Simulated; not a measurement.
**How well does each level of theory give the bulk modulus of rutile GeO2?**

Reference value: 251 GPa (measured, room temperature, not corrected to a static lattice, from measured elastic constants; as tabulated in Sevik and Bulutay (2007), arXiv:cond-mat/0610176).

**Question.** What do LDA, PBE, PBEsol, r²SCAN give, and how far is each from the reference?

**Answer.** 
```tsv
level (code)	value (GPa)	cell (Å³/atom)	difference (%)
LDA	245	9.16	-2.4
PBE	193	9.75	-23
PBEsol	221	9.42	-12.0
r²SCAN	244	9.31	-2.8
```

The reference is not for a static lattice or low temperature, so close values are not ranked against it. Off by more than 20 %, or 28 % on the side where a correction would as a rule narrow the miss (bounds picked here): PBE (-23 %).

The measured value isn't corrected to a static lattice, so vibrations enter the comparison. A static lattice is as a rule stiffer than a warm one, by over a tenth in soft solids.  Each level is taken at its own relaxed cell. Cutoffs differ between the levels. The program's density-functional and Hartree–Fock values are scalar-relativistic unless marked +SOC, with PAW data made under PBE.

Differences are worked out from the printed values.

The program is a first-principles code.
